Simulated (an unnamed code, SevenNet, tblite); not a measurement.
**Equilibrium lattice constant a of tetradymite Bi₂Te₃: levels of theory against measurement**

Reference value: 4.386 Å (measured, temperature not stated, not corrected to a static lattice; as tabulated in Luo et al. (2012), arXiv:1308.1523).

```
level (code)           value (Å)  difference (%)
---------------------  ---------  --------------
GFN1-xTB (tblite)          4.273           -2.58
SevenNet-l3i5              4.451           +1.48
LDA (unnamed code)               4.353           -0.75
PBE (unnamed code)               4.448           +1.41
PBEsol (unnamed code)            4.381           -0.11
PBE-D3(BJ) (unnamed code)        4.387           +0.02
PBE-D4 (unnamed code)            4.385           -0.02
r²SCAN (unnamed code)            4.419           +0.75
r²SCAN-D4 (unnamed code)         4.401           +0.34
r²SCAN+rVV10 (unnamed code)      4.394           +0.18
HSE06 (unnamed code)             4.391           +0.11
PBE0-D4 (unnamed code)           4.338           -1.09
```

The reference's temperature isn't stated, so close values are not ranked against it. Off by more than 1.25 %, or 1.75 % on the side where a correction would as a rule narrow the miss (bounds picked here): GFN1-xTB (-2.58 %), SevenNet-l3i5 (+1.48 %), PBE (+1.41 %).

The reference isn't brought to a static lattice, while the calculations are for one, so the differences are not the levels' errors alone.  Density-functional levels without +SOC have no spin–orbit coupling. GFN1-xTB: the method was fitted mainly to molecules. GFN1-xTB: the run uses a supercell at the zone centre in place of a k mesh. LDA: LDA has no dispersion term either, though it tends to give short spacings of layers, chains or molecules. SevenNet-l3i5, PBE, r²SCAN, HSE06: for this layered solid the relaxed cell lies over 5 % above the published volume, where the minimum can be shallow. PBE, PBEsol, r²SCAN, HSE06: the cell comes from a level without a dispersion term, which matters for the spacing of layers, chains or molecules. Cutoffs and k meshes differ between the levels. The unnamed code's density-functional and Hartree–Fock values are scalar-relativistic unless marked +SOC, with PAW data made under PBE.

Machine-learned potentials (SevenNet-l3i5) are trained on DFT data: a solid inside that data is no test of them.

Differences are worked out from the printed values.

The unnamed code is a quantum-chemistry and plane-wave program.
